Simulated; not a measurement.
**Grey tin (α-Sn), bulk modulus**

Reference value: 42.8 GPa (measured, 0 K value with the zero-point phonon effect removed; as tabulated in Mejia-Rodriguez and Trickey (2018), arXiv:1807.09216).

```json
[
 {"level (code)": "LDA", "value (GPa)": "44.3", "cell (Å³/atom)": "33.89", "error (%)": "+3.5"},
 {"level (code)": "PBE", "value (GPa)": "35.1", "cell (Å³/atom)": "36.85", "error (%)": "-18.0"},
 {"level (code)": "PBEsol", "value (GPa)": "41.0", "cell (Å³/atom)": "34.94", "error (%)": "-4.2"},
 {"level (code)": "PBEsol+SOC", "value (GPa)": "41.5", "cell (Å³/atom)": "34.96", "error (%)": "-3.0"},
 {"level (code)": "r²SCAN", "value (GPa)": "42.9", "cell (Å³/atom)": "35.38", "error (%)": "+0.2"},
 {"level (code)": "r²SCAN+SOC", "value (GPa)": "42.4", "cell (Å³/atom)": "35.36", "error (%)": "-0.9"},
 {"level (code)": "HSE06", "value (GPa)": "43.7", "cell (Å³/atom)": "35.22", "error (%)": "+2.1"},
 {"level (code)": "PBE0", "value (GPa)": "43.8", "cell (Å³/atom)": "35.04", "error (%)": "+2.3"}
]
```

Nearest, and too close to rank with a margin of 5.0 % (twice that across the reference) picked here for doubts on the reference and the settings: r²SCAN (+0.2 %), r²SCAN+SOC (-0.9 %), HSE06 (+2.1 %), PBE0 (+2.3 %), PBEsol+SOC (-3.0 %), LDA (+3.5 %), PBEsol (-4.2 %). PBE (-18.0 %) misses by most. Within 15 %: LDA, PBEsol, PBEsol+SOC, r²SCAN, r²SCAN+SOC, HSE06, PBE0. The least costly first-principles kind among them: DFT without exact exchange (LDA, PBEsol, PBEsol+SOC, r²SCAN, r²SCAN+SOC).

Each level is taken at its own relaxed cell. Cutoffs and k meshes differ between the levels. The program's density-functional and Hartree–Fock values are scalar-relativistic unless marked +SOC, with PAW data made under PBE.

Differences are worked out from the printed values.

The program is a code for electronic structure.
